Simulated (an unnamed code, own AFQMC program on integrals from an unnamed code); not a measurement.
# AlO (doublet): quantum Monte Carlo beside coupled cluster at distance Al1–O2 = 1.748 Å, 6-31G

How near does AFQMC come to the top of the ladder for AlO (doublet)?

The runs use the unnamed code, Gaussian basis, and an in-house AFQMC program on its integrals; all values are calculated; 6-31G, frozen cores.

Plan: Full CI; PBE (unrestricted); r2SCAN (unrestricted); PBE0 (unrestricted); B3LYP (unrestricted); wB97M-V (unrestricted); B2PLYP (unrestricted); CCSD(T) on ROHF; Full CI; Full CI (quartet); CCSDT(Q) on ROHF; CCSDTQ on ROHF; Phaseless AFQMC, CISD trial on ROHF; Phaseless AFQMC, CISD trial on ROHF; Phaseless AFQMC, CISD trial on ROHF; CCSD(T) on UHF; Full CI; CCSDT(Q) on UHF; CCSDTQ on UHF; Phaseless AFQMC, CISD trial on UHF; Phaseless AFQMC, CISD trial on UHF; Phaseless AFQMC, CISD trial on UHF.

8 further runs of the same task are left out: 1 for a known fault of the program, 7 that didn't finish.

## Step 1: What is computed

The geometry derives from a PBE0/def2-TZVP stationary point (not a proven minimum). One bond is set to the value named and the two fragments are kept rigid.

2 atoms, charge 0, spin multiplicity 2.

Atoms are counted from 1 here; the program's logs count them from 0.

Bond lengths: Al1–O2 1.748 Å.

## Step 2: Full CI

in.yaml reads:

```yaml
crystal:
  periodic: [false, false, false]
  atoms:
    - {symbol: Al, position_ang: [0.000000, 0.000000, 0.000000]}
    - {symbol: O, position_ang: [0.000000, 0.000000, 1.748000]}
basis:
  gaussian: {orbitals: 6-31G}
magnetization: {spin_polarized: false, initial_magnetization: 1}
correlation: {method: fci, electrons: outside_noble_gas}
```

Run with:

```
dft run in.yaml --threads 1 --pin off --events-out ev --progress --plain --max-ram 24576MiB --backend cuda --devices 0, --max-vram 18GiB
```

What it wrote, shortened:

```text
Functional definition: HF
  name "HF"
  cite "Fock, Z. Phys. 61, 126 (1930) doi:10.1007/BF01340294"
  parent pbe
[...]
392 factors; integrals over basis functions are off by at most 8.7e-8 eV
[...]
mean field -8618.06908948 eV, -316.7081975014 hartree, gradient 7.4e-6 eV, S^2 0.750000; 11 other end points of the search recorded, 0 dependent functions left out
[...]
determinant -8618.06908948 eV, -316.7081975014 hartree, with singles and doubles -8621.66116868 eV, -316.8402039770 hartree
determinant -8617.52841184 eV, -316.6883279645 hartree, with singles and doubles -8622.00700899 eV, -316.8529133741 hartree
determinant -8618.06908948 eV, -316.7081975014 hartree, with singles and doubles -8621.66289275 eV, -316.8402673357 hartree
determinant -8617.52841184 eV, -316.6883279645 hartree, with singles and doubles -8622.05011443 eV, -316.8544974700 hartree
6 core orbitals not correlated: weight in the atoms' cores, before any rotation towards them, 1.000 or more for the frozen orbitals, at most 0.000 for the correlated occupied ones
reference -8618.06908948 eV, -316.7081975014 hartree; 5, 4 occupied and 11, 12 virtual orbitals, 392 factors
state -8622.29737670 eV, -316.8635841907 hartree
6 core orbitals not correlated: weight in the atoms' cores, before any rotation towards them, 1.000 or more for the frozen orbitals, at most 0.000 for the correlated occupied ones
state -8622.29759220 eV, -316.8635921101 hartree
Total energy: -8622.29759220 eV, -316.8635921101 hartree
```

Wall time 32 s (1 × NVIDIA H100 80GB HBM3 with 1 thread of AMD EPYC 7R13 (Zen 3), shared host); peak host memory 1.5 GiB.

From the report: 1,989,600 determinants, symmetry A1.

## Step 3: PBE (unrestricted)

in.yaml reads:

```yaml
crystal:
  periodic: [false, false, false]
  atoms:
    - {symbol: Al, position_ang: [0.000000, 0.000000, 0.000000]}
    - {symbol: O, position_ang: [0.000000, 0.000000, 1.748000]}
basis:
  gaussian: {orbitals: 6-31G}
magnetization: {spin_polarized: true, initial_magnetization: 1}
hamiltonian: {xc: {name: PBE}}
output: {orbitals: {seedname: orbitals}}
```

Run with:

```
dft run in.yaml --threads 1 --pin off --events-out ev --progress --plain --max-ram 8192MiB --backend cpu
```

What it wrote, shortened:

```text
Functional definition: PBE
  name "PBE"
  cite "Perdew, Burke & Ernzerhof, Phys. Rev. Lett. 77, 3865 (1996) doi:10.1103/PhysRevLett.77.3865"
  parent pbe
[...]
213 factors; integrals over basis functions are off by at most 1.5e-4 eV
[...]
mean field -8635.66373116 eV, -317.3547886571 hartree, gradient 8.1e-6 eV, S^2 0.754117; 5 other end points of the search recorded, 0 dependent functions left out
reference -8635.66376158 eV, -317.3547897749 hartree; 11, 10 occupied and 11, 12 virtual orbitals, 213 factors
Total energy: -8635.66376158 eV, -317.3547897749 hartree
```

Wall time 0.88 s (1 thread of AMD EPYC 7R13 (Zen 3), shared host); peak memory 1.5 GiB.

From the report: ⟨S²⟩ of the determinant 0.754 (pure doublet: 0.75).

## Step 4: r2SCAN (unrestricted)

in.yaml: that of step 3 with these lines changed.

```diff
@@ -8,3 +8,2 @@
 magnetization: {spin_polarized: true, initial_magnetization: 1}
-hamiltonian: {xc: {name: PBE}}
-output: {orbitals: {seedname: orbitals}}
+hamiltonian: {xc: {name: r2SCAN}}
```

Launched as before.

What it wrote, shortened:

```text
Functional definition: r2SCAN
  name "r2SCAN"
  cite "Furness, Kaplan, Ning, Perdew & Sun, J. Phys. Chem. Lett. 11, 8208 (2020) doi:10.1021/acs.jpclett.0c02405"
  cite "Furness, Kaplan, Ning, Perdew & Sun, J. Phys. Chem. Lett. 11, 9248 (2020) doi:10.1021/acs.jpclett.0c03077"
  parent r2scan
[...]
213 factors; integrals over basis functions are off by at most 1.5e-4 eV
[...]
mean field -8639.51649314 eV, -317.4963750482 hartree, gradient 1.5e-5 eV, S^2 0.761099; 4 other end points of the search recorded, 0 dependent functions left out
reference -8639.51650696 eV, -317.4963755563 hartree; 11, 10 occupied and 11, 12 virtual orbitals, 213 factors
Total energy: -8639.51650696 eV, -317.4963755563 hartree
```

It took 1.8 s on 1 thread of AMD EPYC 7R13 (Zen 3), shared host; peak memory 1.5 GiB.

From the report: ⟨S²⟩ of the determinant 0.761 (pure doublet: 0.75).

## Step 5: PBE0 (unrestricted)

in.yaml: that of step 4 with these lines changed.

```diff
@@ -8,2 +8,3 @@
 magnetization: {spin_polarized: true, initial_magnetization: 1}
-hamiltonian: {xc: {name: r2SCAN}}
+hamiltonian: {xc: {name: PBE0}}
+output: {orbitals: {seedname: orbitals}}
```

The command is unchanged.

What it wrote, shortened:

```text
Functional definition: PBE0
  name "PBE0"
  cite "Adamo & Barone, J. Chem. Phys. 110, 6158 (1999) doi:10.1063/1.478522"
  cite "Perdew, Burke & Ernzerhof, Phys. Rev. Lett. 77, 3865 (1996) doi:10.1103/PhysRevLett.77.3865"
  parent pbe
[...]
213 factors; integrals over basis functions are off by at most 1.5e-4 eV
[...]
mean field -8635.79361378 eV, -317.3595617552 hartree, gradient 1.5e-5 eV, S^2 0.764182; 1 other end points of the search recorded, 0 dependent functions left out
reference -8635.79363628 eV, -317.3595625820 hartree; 11, 10 occupied and 11, 12 virtual orbitals, 213 factors
Total energy: -8635.79363628 eV, -317.3595625820 hartree
```

It took 0.79 s on 1 thread of AMD EPYC 7R13 (Zen 3), shared host; peak memory 1.5 GiB.

From the report: ⟨S²⟩ of the determinant 0.764 (pure doublet: 0.75).

## Step 6: B3LYP (unrestricted)

in.yaml: that of step 5 with these lines changed.

```diff
@@ -8,3 +8,2 @@
 magnetization: {spin_polarized: true, initial_magnetization: 1}
-hamiltonian: {xc: {name: PBE0}}
-output: {orbitals: {seedname: orbitals}}
+hamiltonian: {xc: {name: B3LYP}}
```

Same command.

What it wrote, shortened:

```text
Functional definition: B3LYP
  name "B3LYP"
  cite "Stephens, Devlin, Chabalowski & Frisch, J. Phys. Chem. 98, 11623 (1994) doi:10.1021/j100096a001"
  cite "Becke, Phys. Rev. A 38, 3098 (1988) doi:10.1103/PhysRevA.38.3098"
  cite "Lee, Yang & Parr, Phys. Rev. B 37, 785 (1988) doi:10.1103/PhysRevB.37.785"
  cite "Vosko, Wilk & Nusair, Can. J. Phys. 58, 1200 (1980) doi:10.1139/p80-159"
[...]
213 factors; integrals over basis functions are off by at most 1.5e-4 eV
[...]
mean field -8641.77955484 eV, -317.5795410320 hartree, gradient 8.0e-6 eV, S^2 0.760755; 1 other end points of the search recorded, 0 dependent functions left out
reference -8641.77972775 eV, -317.5795473863 hartree; 11, 10 occupied and 11, 12 virtual orbitals, 213 factors
Total energy: -8641.77972775 eV, -317.5795473863 hartree
```

It took 0.85 s on 1 thread of AMD EPYC 7R13 (Zen 3), shared host; peak memory 1.5 GiB.

From the report: ⟨S²⟩ of the determinant 0.761 (pure doublet: 0.75).

## Step 7: wB97M-V (unrestricted)

in.yaml: that of step 6 with these lines changed.

```diff
@@ -8,2 +8,3 @@
 magnetization: {spin_polarized: true, initial_magnetization: 1}
-hamiltonian: {xc: {name: B3LYP}}
+hamiltonian: {xc: {name: wB97M-V}}
+output: {orbitals: {seedname: orbitals}}
```

The command is unchanged.

What it wrote, shortened:

```text
Functional definition: wB97M-V
  name "wB97M-V"
  cite "Mardirossian & Head-Gordon, J. Chem. Phys. 144, 214110 (2016) doi:10.1063/1.4952647"
  cite "Becke, J. Chem. Phys. 107, 8554 (1997) doi:10.1063/1.475007"
  cite "Vydrov & Van Voorhis, J. Chem. Phys. 133, 244103 (2010) doi:10.1063/1.3521275"
  # Of w^i u^j: cxij and so on, Table III.
[...]
  gx(w, u) = 1 - cx + cx01*u + cx10*w
[...]
213 factors; integrals over basis functions are off by at most 1.5e-4 eV
108 factors; integrals over basis functions are off by at most 3.0e-6 eV
[...]
mean field -8640.18988614 eV, -317.5211217845 hartree, gradient 2.6e-6 eV, S^2 0.763389; 1 other end points of the search recorded, 0 dependent functions left out
reference -8640.18992157 eV, -317.5211230868 hartree; 11, 10 occupied and 11, 12 virtual orbitals, 213 factors
Total energy: -8640.18992157 eV, -317.5211230868 hartree
```

Run time: 3.2 s. Hardware: 1 thread of AMD EPYC 7R13 (Zen 3), shared host; peak memory 1.5 GiB.

From the report: ⟨S²⟩ of the determinant 0.763 (pure doublet: 0.75).

## Step 8: B2PLYP (unrestricted)

in.yaml: that of step 7 with these lines changed.

```diff
@@ -8,3 +8,3 @@
 magnetization: {spin_polarized: true, initial_magnetization: 1}
-hamiltonian: {xc: {name: wB97M-V}}
-output: {orbitals: {seedname: orbitals}}
+hamiltonian: {xc: {name: B2PLYP}}
+correlation: {electrons: outside_noble_gas}
```

Launched as before.

What it wrote, shortened:

```text
Functional definition: B2PLYP
  name "B2PLYP"
  cite "Grimme, J. Chem. Phys. 124, 034108 (2006) doi:10.1063/1.2148954"
  cite "Becke, Phys. Rev. A 38, 3098 (1988) doi:10.1103/PhysRevA.38.3098"
  cite "Lee, Yang & Parr, Phys. Rev. B 37, 785 (1988) doi:10.1103/PhysRevB.37.785"
[...]
213 factors; integrals over basis functions are off by at most 1.5e-4 eV
[...]
mean field -8634.24719918 eV, -317.3027320669 hartree, gradient 6.4e-6 eV, S^2 0.785363; 5 other end points of the search recorded, 0 dependent functions left out
6 core orbitals not correlated: weight in the atoms' cores, before any rotation towards them, 1.000 or more for the frozen orbitals, at most 0.000 for the correlated occupied ones
reference -8634.24730680 eV, -317.3027360217 hartree; 5, 4 occupied and 11, 12 virtual orbitals, 213 factors
second order -4.17285562 eV of doubles, -0.00000000 eV of singles
Total energy: -8635.37397781 eV, -317.3441404179 hartree
```

It took 2.1 s on 1 thread of AMD EPYC 7R13 (Zen 3), shared host; peak memory 1.5 GiB.

From the report: ⟨S²⟩ of the determinant 0.785 (pure doublet: 0.75).

## Step 9: CCSD(T) on ROHF

in.yaml reads:

```yaml
crystal:
  periodic: [false, false, false]
  atoms:
    - {symbol: Al, position_ang: [0.000000, 0.000000, 0.000000]}
    - {symbol: O, position_ang: [0.000000, 0.000000, 1.748000]}
basis:
  gaussian: {orbitals: 6-31G}
magnetization: {spin_polarized: false, initial_magnetization: 1}
correlation: {method: ccsd_t, electrons: outside_noble_gas, hamiltonian_folder: ham}
```

Run with:

```
dft run in.yaml --threads 1 --pin off --events-out ev --progress --plain --max-ram 24576MiB --backend cuda --devices 0, --max-vram 18GiB
```

What it wrote, shortened:

```text
Functional definition: HF
  name "HF"
  cite "Fock, Z. Phys. 61, 126 (1930) doi:10.1007/BF01340294"
  parent pbe
[...]
213 factors; integrals over basis functions are off by at most 1.5e-4 eV
[...]
mean field -8618.06887303 eV, -316.7081895468 hartree, gradient 7.6e-6 eV, S^2 0.750000; 11 other end points of the search recorded, 0 dependent functions left out
[...]
6 core orbitals not correlated: weight in the atoms' cores, before any rotation towards them, 1.000 or more for the frozen orbitals, at most 0.000 for the correlated occupied ones
reference -8617.52819576 eV, -316.6883200236 hartree; 5, 4 occupied and 11, 12 virtual orbitals, 213 factors
second order -3.45591136 eV of doubles, -0.05469316 eV of singles
cycle   1  -4.52174017 eV  change    2.4e-7 eV  update   3.9e-6
perturbative correction -0.15353734 eV, -0.0056423931 hartree
Total energy: -8622.20347326 eV, -316.8601333030 hartree
```

Wall time 21 s (1 × NVIDIA H100 80GB HBM3 with 1 thread of AMD EPYC 7R13 (Zen 3), shared host); peak host memory 1.5 GiB.

From the report: correlation -4.6753 eV; T1 0.125; largest double amplitude 0.14.

This run also writes the integrals to the folder ham.

## Step 10: Full CI

in.yaml reads:

```yaml
hamiltonian:
  integrals:
    folder: ../ham
correlation: {method: fci}
```

Launched as before.

What it wrote:

```text
Functional definition: HF
  name "HF"
  cite "Fock, Z. Phys. 61, 126 (1930) doi:10.1007/BF01340294"
  parent pbe
  exchange = exact_x
  correlation = 0
reference -8617.52819576 eV, -316.6883200236 hartree; 5, 4 occupied and 11, 12 virtual orbitals, 213 factors
state -8622.29740332 eV, -316.8635851688 hartree
Total energy: -8622.29740332 eV, -316.8635851688 hartree
```

Run time: 18 s. Hardware: 1 × NVIDIA H100 80GB HBM3 with 1 thread of AMD EPYC 7R13 (Zen 3), shared host; peak host memory 1.5 GiB.

From the report: 1,989,600 determinants.

## Step 11: Full CI (quartet)

in.yaml reads:

```yaml
crystal:
  periodic: [false, false, false]
  atoms:
    - {symbol: Al, position_ang: [0.000000, 0.000000, 0.000000]}
    - {symbol: O, position_ang: [0.000000, 0.000000, 1.748000]}
basis:
  gaussian: {orbitals: 6-31G}
magnetization: {spin_polarized: false, initial_magnetization: 3}
correlation: {method: fci, electrons: outside_noble_gas}
```

Same command.

What it wrote, shortened:

```text
Functional definition: HF
  name "HF"
  cite "Fock, Z. Phys. 61, 126 (1930) doi:10.1007/BF01340294"
  parent pbe
[...]
392 factors; integrals over basis functions are off by at most 8.7e-8 eV
[...]
mean field -8615.84906512 eV, -316.6266131111 hartree, gradient 2.0e-6 eV, S^2 3.750000; 11 other end points of the search recorded, 0 dependent functions left out
[...]
determinant -8615.58436122 eV, -316.6168854220 hartree, with singles and doubles -8618.54786954 eV, -316.7257923439 hartree
6 core orbitals not correlated: weight in the atoms' cores, before any rotation towards them, 1.000 or more for the frozen orbitals, at most 0.000 for the correlated occupied ones
reference -8615.84906512 eV, -316.6266131111 hartree; 6, 3 occupied and 10, 13 virtual orbitals, 392 factors
state -8619.15844047 eV, -316.7482304119 hartree
Total energy: -8619.15844047 eV, -316.7482304119 hartree
```

Wall time 18 s (1 × NVIDIA H100 80GB HBM3 with 1 thread of AMD EPYC 7R13 (Zen 3), shared host); peak host memory 1.5 GiB.

From the report: 1,120,064 determinants, symmetry A1.

(Part 1 of 3 ends here.)
